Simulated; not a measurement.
Results of r²SCAN (plane waves, PAW) for 1T (CdI2-type) HfS₂.

Settings: plane-wave cutoff 600 eV, 12×12×6 k mesh (along the axes of the cell as run), scalar-relativistic PAW data made under PBE.

Computed at the level's own relaxed cell.

```
HfS2
1.0
    3.64756     0.00000     0.00000
   -1.82378     3.15888     0.00000
    0.00000     0.00000     6.13447
Hf S
1 2
Cartesian
  0.00000   0.00000   0.00000
  0.00000   2.10592   1.43268
  1.82378   1.05296   4.70179
```

**Question.** Give the elastic tensor (Voigt notation, GPa, ions relaxed, in the Cartesian axes of the cell as printed).

**Answer.** 
```
  143.1    26.1     3.3    -1.3     0.0     0.0
   26.1   143.1     3.3     1.3     0.0     0.0
    3.3     3.3    16.6     0.0     0.0     0.0
   -1.3     1.3     0.0     4.9     0.0     0.0
    0.0     0.0     0.0     0.0     4.9    -1.3
    0.0     0.0     0.0     0.0    -1.3    58.5
```

Measured, for comparison: elastic constant C33 39.4 GPa (temperature not stated, no zero-point or thermal correction; as tabulated in Björkman et al. (2012), arXiv:1206.3542). Computed (rounded) less measured: elastic constant C33 -58 %.

Note: the cell comes from a level without a dispersion term, which matters for the spacing of layers, chains or molecules; the cell has widely spaced layers and the level no dispersion term, so their spacing and the moduli can rest on weak binding.

Spin–orbit coupling is not included.

The computed numbers hold no vibrational or temperature effects.

The program is an electronic-structure code.
